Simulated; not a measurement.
With r²SCAN (plane waves, PAW), Ga$_{2}$O$_{3}$ in the monoclinic phase (C2/m; Pearson symbol mS20) relaxes to a = 12.254 Å, b = 3.039 Å, c = 5.809 Å, β = 103.8°. Ga on 4i has 6 nearest neighbours from 1.94 Å (octahedral); Ga on 4i has 4 nearest neighbours from 1.83 Å (tetrahedral); O on 4i has 3 nearest neighbours from 1.84 Å (trigonal planar). Its formation energy from the elements is -2.06 eV/atom, with no fitted shifts.

It is gapped at this level: 3.02 eV (indirect).

Measured, for comparison: gap (eV) 4.85 [ARPES, indirect, as cited; room temperature; as given in Kelsey A. Mengle, Guangsha Shi, Dylan Bayerl et al., Applied Physics Letters (2016), arXiv:1902.02681] against 3.02 (no spin–orbit coupling). The calculation is for a static lattice.

Symmetry was held in the r²SCAN relaxation. The references are the lowest solids computed at this level, not always the standard phases (solids in place of the gases). Spin–orbit coupling is left out wherever it is not named.

Potentials: the later of the program's two PAW sets.
